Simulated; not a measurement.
# CHAl (triplet): correlated methods under varied settings at distance Al1–H3 = 2.503 Å

Aim: run CHAl (triplet) at one geometry under a spread of methods and options, and see what each costs and gives.

Program: an electronic-structure code, Gaussian basis. Level of theory: the settings change from run to run. These are calculated values, not measurements.

16 further runs of the same task are left out: 1 for a known fault of the program, 14 that didn't finish, 1 set aside as unsound or not needed.

### Step 1. What is computed

The geometry derives from a PBE0/def2-TZVP stationary point (not a proven minimum). One bond is set to the value named and the two fragments are kept rigid.

3 atoms, charge 0, spin multiplicity 3.

Atoms are counted from 1 here; the program's logs count them from 0.

Bond lengths: Al1–C2 1.916 Å.

### Step 2. MP2 on ROHF/6-31G

in.yaml

```yaml
crystal:
  periodic: [false, false, false]
  atoms:
    - {symbol: Al, position_ang: [0.000000, 0.000000, -0.195600]}
    - {symbol: C, position_ang: [0.000000, 0.000000, -2.111800]}
    - {symbol: H, position_ang: [0.000000, 0.000000, 2.307400]}
basis:
  gaussian: {orbitals: 6-31G}
magnetization: {spin_polarized: false, initial_magnetization: 2}
correlation: {method: mp2, electrons: valence}
accuracy: high
```

Run with:

```sh
$ dft run in.yaml --threads 1 --pin off --events-out ev --progress --plain --max-ram 2393MiB
```

Standard output:

```text
Functional definition: HF
  name "HF"
  cite "Fock, Z. Phys. 61, 126 (1930) doi:10.1007/BF01340294"
  parent pbe
  exchange = exact_x
  correlation = 0
523 factors; integrals over basis functions are off by at most 2.7e-9 eV
mean field evaluation 1: about -7619.7270 eV, gradient 8.5e0 eV
mean field evaluation 2: about -7619.7288 eV, gradient 8.5e0 eV
mean field evaluation 4: about -7620.2947 eV, gradient 2.2e0 eV
mean field evaluation 8: about -7620.3431 eV, gradient 1.5e-3 eV
mean field evaluation 16: about -7616.6883 eV, gradient 1.4e1 eV
mean field evaluation 32: about -7619.4611 eV, gradient 2.5e-3 eV
mean field evaluation 64: about -7619.1301 eV, gradient 7.9e-1 eV
mean field evaluation 96: about -7619.0217 eV, gradient 4.9e-6 eV
mean field evaluation 128: about -7619.4591 eV, gradient 3.2e-1 eV
mean field -7620.34306715 eV, -280.0424424636 hartree, gradient 6.3e-8 eV, S^2 2.000000; 13 other end points of the search recorded, 0 dependent functions left out
unrestricted determinant -7622.14217681 eV, -280.1085585243 hartree, S^2 2.9499
6 core orbitals not correlated: weight in the atoms' cores, before any rotation towards them, 1.000 or more for the frozen orbitals, at most 0.000 for the correlated occupied ones
reference -7620.34306715 eV, -280.0424424636 hartree; 5, 3 occupied and 13, 15 virtual orbitals, 523 factors
second order -2.80203314 eV of doubles, -0.03705366 eV of singles
Total energy: -7623.18215395 eV, -280.1467769791 hartree
```

Run time: 0.63 s. Hardware: 1 thread of Arm Neoverse V1, shared host.

### Step 3. NEVPT2(4,6)/def2-mTZVP

Edit in.yaml of step 2 so:

```diff
@@ -7,5 +7,4 @@
 basis:
-  gaussian: {orbitals: 6-31G}
+  gaussian: {orbitals: def2-mTZVP}
 magnetization: {spin_polarized: false, initial_magnetization: 2}
-correlation: {method: mp2, electrons: valence}
-accuracy: high
+correlation: {method: sc_nevpt2, electrons: outside_noble_gas, active_space: {window: {electrons: 4, orbitals: 6}, states: [{multiplicity: 3, weights: [1, 1]}]}}
```

The command is unchanged.

Standard output:

```text
Functional definition: HF
  name "HF"
  cite "Fock, Z. Phys. 61, 126 (1930) doi:10.1007/BF01340294"
  parent pbe
  exchange = exact_x
  correlation = 0
698 factors; integrals over basis functions are off by at most 2.0e-7 eV
mean field evaluation 1: about -7621.0308 eV, gradient 1.0e1 eV
mean field evaluation 2: about -7621.0673 eV, gradient 1.0e1 eV
mean field evaluation 4: about -7621.6854 eV, gradient 2.2e0 eV
mean field evaluation 8: about -7621.7083 eV, gradient 2.6e-1 eV
mean field evaluation 16: about -7614.8046 eV, gradient 1.9e1 eV
mean field evaluation 32: about -7614.2317 eV, gradient 1.7e1 eV
mean field evaluation 64: about -7620.9122 eV, gradient 2.6e-6 eV
mean field evaluation 96: about -7621.5580 eV, gradient 1.9e0 eV
mean field evaluation 128: about -7620.8355 eV, gradient 1.9e0 eV
mean field evaluation 160: about -7621.7085 eV, gradient 2.6e-1 eV
mean field -7621.70893197 eV, -280.0926370699 hartree, gradient 1.9e-6 eV, S^2 2.000000; 15 other end points of the search recorded, 0 dependent functions left out
reference -7621.70893197 eV, -280.0926370699 hartree; 11, 9 occupied and 33, 35 virtual orbitals, 698 factors
state -7623.48852369 eV, -280.1580358597 hartree
state -7621.70313163 eV, -280.0924239113 hartree
state -7623.48852369 eV, -280.1580358597 hartree; corrected -7626.40933068 eV, -280.2653735364 hartree
state -7621.70313163 eV, -280.0924239113 hartree; corrected -7624.51934914 eV, -280.1959179961 hartree
state -7623.25572615 eV, -280.1494807075 hartree
state -7621.77191130 eV, -280.0949515179 hartree
state -7623.25572615 eV, -280.1494807075 hartree; corrected -7626.23365481 eV, -280.2589175676 hartree
state -7621.77191130 eV, -280.0949515179 hartree; corrected -7624.85639971 eV, -280.2083043761 hartree
state -7623.25572615 eV, -280.1494807075 hartree; corrected -7626.23365481 eV, -280.2589175676 hartree
state -7621.77191130 eV, -280.0949515179 hartree; corrected -7624.85639971 eV, -280.2083043761 hartree
the orbitals are reached from a further start. From the first start the search ends at -7622.59580911 eV, -280.1252292037 hartree
WARN: the results are in doubt because another end's mean lies 0.082 eV lower, and its corrected mean 0.081 eV higher
Total energy: -7625.54502726 eV, -280.2336109718 hartree
In doubt: another end's mean lies 0.082 eV lower, and its corrected mean 0.081 eV higher
```

Wall time 6.5 s (1 thread of Arm Neoverse V1, shared host).

From the report: 56 determinants; active occupations (of the averaged states) 1.41, 1.40, 0.98, 0.10, 0.09, 0.02. Mind the lines of doubt at the end of the log.

### Step 4. CASCI(4,3)/6-31G

in.yaml

```yaml
crystal:
  periodic: [false, false, false]
  atoms:
    - {symbol: Al, position_ang: [0.000000, 0.000000, -0.195600]}
    - {symbol: C, position_ang: [0.000000, 0.000000, -2.111800]}
    - {symbol: H, position_ang: [0.000000, 0.000000, 2.307400]}
basis:
  gaussian: {orbitals: 6-31G}
magnetization: {spin_polarized: false, initial_magnetization: 2}
correlation: {active_space: {window: {electrons: 4, orbitals: 3}, fixed_orbitals: true}}
output: {forces: true}
```

Same command.

Standard output:

```text
Functional definition: HF
  name "HF"
  cite "Fock, Z. Phys. 61, 126 (1930) doi:10.1007/BF01340294"
  parent pbe
  exchange = exact_x
  correlation = 0
297 factors; integrals over basis functions are off by at most 1.1e-4 eV
mean field evaluation 1: about -7619.7275 eV, gradient 8.5e0 eV
mean field evaluation 2: about -7619.7290 eV, gradient 8.5e0 eV
mean field evaluation 4: about -7620.2945 eV, gradient 2.2e0 eV
mean field evaluation 8: about -7620.3430 eV, gradient 1.5e-3 eV
mean field evaluation 16: about -7619.0235 eV, gradient 1.3e-1 eV
mean field evaluation 32: about -7616.5954 eV, gradient 1.6e1 eV
mean field evaluation 64: about -7619.2930 eV, gradient 1.5e0 eV
mean field evaluation 96: about -7619.0267 eV, gradient 3.3e-1 eV
mean field -7620.34301073 eV, -280.0424403903 hartree, gradient 8.0e-6 eV, S^2 2.000000; 13 other end points of the search recorded, 0 dependent functions left out
reference -7620.34301073 eV, -280.0424403903 hartree; 11, 9 occupied and 13, 15 virtual orbitals, 297 factors
state -7620.34301073 eV, -280.0424403903 hartree
the calculation of the forces begins
Total energy: -7620.34301073 eV, -280.0424403903 hartree
Atom 0 at     0.000000     0.000000    -0.195600 Å, force    -0.000000     0.000000     4.734888 eV/Å
Atom 1 at     0.000000     0.000000    -2.111800 Å, force    -0.000000    -0.000000    -2.055494 eV/Å
Atom 2 at     0.000000     0.000000     2.307400 Å, force    -0.000000    -0.000000    -2.679394 eV/Å
Dipole moment:     0.000000    -0.000000     0.189566 e Å
```

Wall time 0.48 s (1 thread of Arm Neoverse V1, shared host).

From the report: 2 determinants; active occupations 2.00, 1.00, 1.00. With so small a space the active step adds no correlation: the energy is the mean field's.

### Step 5. BCCD(T) on UHF/def2-mTZVP

in.yaml

```yaml
crystal:
  periodic: [false, false, false]
  atoms:
    - {symbol: Al, position_ang: [0.000000, 0.000000, -0.195600]}
    - {symbol: C, position_ang: [0.000000, 0.000000, -2.111800]}
    - {symbol: H, position_ang: [0.000000, 0.000000, 2.307400]}
basis:
  gaussian: {orbitals: def2-mTZVP}
magnetization: {spin_polarized: true, initial_magnetization: 2}
correlation: {method: bccd_t, electrons: valence}
```

Same command.

Standard output:

```text
Functional definition: HF
  name "HF"
  cite "Fock, Z. Phys. 61, 126 (1930) doi:10.1007/BF01340294"
  parent pbe
  exchange = exact_x
  correlation = 0
402 factors; integrals over basis functions are off by at most 1.2e-3 eV
mean field evaluation 1: about -7621.0551 eV, gradient 9.1e0 eV
mean field evaluation 2: about -7621.0939 eV, gradient 9.2e0 eV
mean field evaluation 4: about -7621.8352 eV, gradient 1.9e0 eV
mean field evaluation 8: about -7621.8007 eV, gradient 2.0e-1 eV
mean field evaluation 16: about -7623.3943 eV, gradient 1.6e-6 eV
mean field evaluation 32: about -7623.3943 eV, gradient 1.6e-6 eV
mean field evaluation 64: about -7621.8043 eV, gradient 2.6e-2 eV
mean field evaluation 96: about -7623.3590 eV, gradient 4.7e-1 eV
mean field evaluation 128: about -7621.9002 eV, gradient 1.7e-3 eV
mean field evaluation 160: about -7613.2698 eV, gradient 1.6e1 eV
mean field evaluation 192: about -7622.5756 eV, gradient 8.9e-2 eV
mean field evaluation 224: about -7622.5772 eV, gradient 6.0e-4 eV
mean field evaluation 256: about -7621.6664 eV, gradient 1.6e0 eV
mean field evaluation 288: about -7620.6998 eV, gradient 1.6e0 eV
mean field evaluation 320: about -7620.9637 eV, gradient 9.3e-1 eV
mean field evaluation 352: about -7621.0744 eV, gradient 1.2e0 eV
mean field evaluation 384: about -7615.7900 eV, gradient 9.6e0 eV
mean field evaluation 416: about -7614.3300 eV, gradient 6.0e0 eV
mean field evaluation 448: about -7619.3823 eV, gradient 6.8e-4 eV
mean field evaluation 480: about -7618.6329 eV, gradient 1.3e1 eV
mean field evaluation 512: about -7619.6367 eV, gradient 1.1e1 eV
mean field -7623.39426009 eV, -280.1545717361 hartree, gradient 2.2e-6 eV, S^2 2.955588; 15 other end points of the search recorded, 0 dependent functions left out
determinant -7623.39426009 eV, -280.1545717361 hartree, with singles and doubles -7627.18151912 eV, -280.2937509385 hartree
determinant -7622.57718051 eV, -280.1245446154 hartree, with singles and doubles -7626.64728348 eV, -280.2741181408 hartree
determinant -7622.30902104 eV, -280.1146899367 hartree, with singles and doubles -7625.84625058 eV, -280.2446807245 hartree
determinant -7621.90023953 eV, -280.0996674932 hartree, with singles and doubles -7625.89706811 eV, -280.2465482342 hartree
determinant -7621.21917948 eV, -280.0746389980 hartree, with singles and doubles -7625.46810850 eV, -280.2307842593 hartree
determinant -7621.10353639 eV, -280.0703891928 hartree, with singles and doubles -7625.22246722 eV, -280.2217571090 hartree
determinant -7620.81514702 eV, -280.0597910788 hartree, with singles and doubles -7625.16965047 eV, -280.2198161293 hartree
determinant -7620.60175745 eV, -280.0519491569 hartree, with singles and doubles -7624.91262966 eV, -280.2103707886 hartree
determinant -7623.39426009 eV, -280.1545717361 hartree, with singles and doubles -7627.23509542 eV, -280.2957198310 hartree
determinant -7622.57718051 eV, -280.1245446154 hartree, with singles and doubles -7626.76061046 eV, -280.2782828304 hartree
6 core orbitals not correlated: weight in the atoms' cores, before any rotation towards them, 1.000 or more for the frozen orbitals, at most 0.000 for the correlated occupied ones
reference -7623.39426009 eV, -280.1545717361 hartree; 5, 3 occupied and 33, 35 virtual orbitals, 402 factors
second order -2.88267482 eV of doubles, -0.00000000 eV of singles
cycle   1  -3.84587013 eV  change   -5.0e-3 eV  update   3.7e-2
cycle   2  -3.83395264 eV  change    1.2e-2 eV  update   1.2e-2
cycle   3  -3.81731676 eV  change    1.7e-2 eV  update   9.2e-3
cycle   4  -3.81080230 eV  change    6.5e-3 eV  update   5.8e-3
cycle   5  -3.81284734 eV  change   -2.0e-3 eV  update   3.6e-3
cycle   6  -3.81342588 eV  change   -5.8e-4 eV  update   2.1e-3
cycle   7  -3.81396609 eV  change   -5.4e-4 eV  update   1.2e-3
cycle   8  -3.81392786 eV  change    3.8e-5 eV  update   7.8e-4
cycle   9  -3.81424437 eV  change   -3.2e-4 eV  update   5.4e-4
cycle  10  -3.81451621 eV  change   -2.7e-4 eV  update   3.7e-4
cycle  11  -3.81454750 eV  change   -3.1e-5 eV  update   2.3e-4
cycle  12  -3.81465845 eV  change   -1.1e-4 eV  update   1.5e-4
cycle  13  -3.81472068 eV  change   -6.2e-5 eV  update   1.1e-4
cycle  14  -3.81474470 eV  change   -2.4e-5 eV  update   8.0e-5
cycle  15  -3.81473073 eV  change    1.4e-5 eV  update   5.6e-5
cycle  16  -3.81471347 eV  change    1.7e-5 eV  update   3.2e-5
cycle  17  -3.81471389 eV  change   -4.3e-7 eV  update   1.8e-5
cycle  18  -3.81471936 eV  change   -5.5e-6 eV  update   9.7e-6
perturbative correction -0.22346723 eV, -0.0082122691 hartree
WARN: the results are in doubt because among natural orbitals full CI differs from the method by -0.104 eV
Total energy: -7627.43244668 eV, -280.3029723560 hartree
In doubt: among natural orbitals full CI differs from the method by -0.104 eV
```

Run time: 7 s. Hardware: 1 thread of Arm Neoverse V1, shared host.

From the report: ⟨S²⟩ of the determinant 2.956 (pure triplet: 2.00); correlation -4.0382 eV; largest double amplitude 0.11. The determinant is far from a pure spin state, so its energy mixes those of several spin states (harmless only where they are near-degenerate, as at dissociation). The program marks this result as in doubt; its last lines say why.

[end of part 1 of 2]
